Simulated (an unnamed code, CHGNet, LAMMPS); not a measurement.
**Ladder of methods for the TO(Γ) frequency of rock-salt CaO**

Reference value: 311 cm⁻¹ (measured, temperature not stated, no zero-point or thermal correction; as tabulated in Roshan et al. (2021), arXiv:2110.13857).

```json
[
 {"level (code)": "ionic model matsui1994 (rigid ions, LAMMPS)", "value (cm⁻¹)": "448", "cell (Å³/atom)": "13.49"},
 {"level (code)": "CHGNet 0.3.0", "value (cm⁻¹)": "262", "cell (Å³/atom)": "14.27"},
 {"level (code)": "LDA (unnamed code)", "value (cm⁻¹)": "291", "cell (Å³/atom)": "13.04"},
 {"level (code)": "PBE (unnamed code)", "value (cm⁻¹)": "(withheld)", "cell (Å³/atom)": "14.09"},
 {"level (code)": "r²SCAN (unnamed code)", "value (cm⁻¹)": "(withheld)", "cell (Å³/atom)": "13.78"},
 {"level (code)": "B3LYP (VWN-RPA form) (unnamed code)", "value (cm⁻¹)": "(withheld)", "cell (Å³/atom)": "14.10"},
 {"level (code)": "HSE06 (unnamed code)", "value (cm⁻¹)": "278", "cell (Å³/atom)": "13.81"},
 {"level (code)": "LC-ωPBE (unnamed code)", "value (cm⁻¹)": "292", "cell (Å³/atom)": "13.83"},
 {"level (code)": "PBE0 (unnamed code)", "value (cm⁻¹)": "279", "cell (Å³/atom)": "13.80"},
 {"level (code)": "r²SCAN0 (unnamed code)", "value (cm⁻¹)": "297", "cell (Å³/atom)": "13.64"},
 {"level (code)": "r²SCANh (unnamed code)", "value (cm⁻¹)": "(withheld)", "cell (Å³/atom)": "13.72"},
 {"level (code)": "Hartree–Fock (unnamed code)", "value (cm⁻¹)": "298", "cell (Å³/atom)": "14.33"}
]
```

Problem. Fill in the missing entries.

Solution. 
- PBE (unnamed code), value (cm⁻¹): 255
- r²SCAN (unnamed code), value (cm⁻¹): 283
- B3LYP (VWN-RPA form) (unnamed code), value (cm⁻¹): 268
- r²SCANh (unnamed code), value (cm⁻¹): 289

Differences against the reference: ionic model matsui1994 +44 %, CHGNet 0.3.0 -15.8 %, LDA -6.4 %, PBE -18.0 %, r²SCAN -9.0 %, B3LYP (VWN-RPA form) -13.8 %, HSE06 -10.6 %, LC-ωPBE -6.1 %, PBE0 -10.3 %, r²SCAN0 -4.5 %, r²SCANh -7.1 %, Hartree–Fock -4.2 %.

Once the reference is moved by up to 3.0 % (a margin picked here for doubts on the reference and the settings, and for temperature and zero-point motion) and values within 0.7 % count as equal, the nearest can be Hartree–Fock (-4.2 %) or r²SCAN0 (-4.5 %). Among them ionic model matsui1994 (+44 %) misses by most.

The measured value isn't corrected to a static lattice, so vibrations enter the comparison.  Each level is taken at its own relaxed cell. Cutoffs and k meshes differ between the levels. The unnamed code's density-functional and Hartree–Fock values are scalar-relativistic unless marked +SOC, with PAW data made under PBE.

Empirical potentials (ionic model matsui1994) are fitted to chosen data: where that held the value shown, agreement is built in, and what lay outside the fit can be far off. Machine-learned potentials (CHGNet 0.3.0) are trained on DFT data: a solid inside that data is no test of them.

Differences are worked out from the printed values.
